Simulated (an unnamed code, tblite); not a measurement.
Ladder of methods for the band gap of zinc-blende CdTe

Reference value: 1.63 eV (measured, zero-point renormalisation of 16 meV (experimental, the table's column) added back here, direct; inputs from Miglio et al. (2020), arXiv:2011.12765).

| level (code) | value (eV) | cell (Å³/atom) | error (eV) |
|---|---|---|---|
| GFN1-xTB (tblite) | 0.00 | 36.70 | -1.63 |
| GFN2-xTB (tblite) | 1.38 | 37.66 | -0.25 |
| IPEA1-xTB (tblite) | 3.17 | 33.76 | +1.54 |
| LDA+SOC (unnamed code) | 0.24 (direct) | 34.01 | -1.39 |
| PBE+SOC (unnamed code) | 0.51 (direct) | 34.01 | -1.12 |
| PBEsol+SOC (unnamed code) | 0.39 (direct) | 34.01 | -1.24 |
| r²SCAN+SOC (unnamed code) | 1.02 (direct) | 34.01 | -0.61 |
| HSE06+SOC (unnamed code) | 1.33 (direct) | 34.01 | -0.30 |

Leaving aside GFN1-xTB (doubt noted below), GFN2-xTB (doubt noted below), IPEA1-xTB (doubt noted below): Closest of the ranked levels: HSE06+SOC (-0.30 eV). Farthest off among them: LDA+SOC (-1.39 eV). Of the ranked levels only HSE06+SOC lands within 0.5 eV. All 5 levels lie below the reference.

Semilocal Kohn–Sham gaps run low as a rule, and all computed gaps are for a static lattice, while measured ones hold electron–phonon shifts unless said otherwise. Levels without +SOC have no spin–orbit coupling; where heavier elements are present it shifts gaps, mostly down, and can invert bands. A gap of zero means that the bands touch or overlap; how far they overlap is not shown.  GFN1-xTB, GFN2-xTB, IPEA1-xTB: the gap is read on the k mesh or supercell of the run alone and can be too large. GFN1-xTB, GFN2-xTB: the method was fitted mainly to molecules. IPEA1-xTB: this parameter set was refitted to ionisation energies, not structures. Values are at the measured cell; GFN1-xTB at the level's own equilibrium cell; GFN2-xTB at the level's own equilibrium cell; IPEA1-xTB at the level's own relaxed cell. Cutoffs and k meshes differ between the levels. The unnamed code's density-functional and Hartree–Fock values are scalar-relativistic unless marked +SOC, with PAW data made under PBE.

Differences are worked out from the printed values.

The unnamed code is a program for electronic structure.
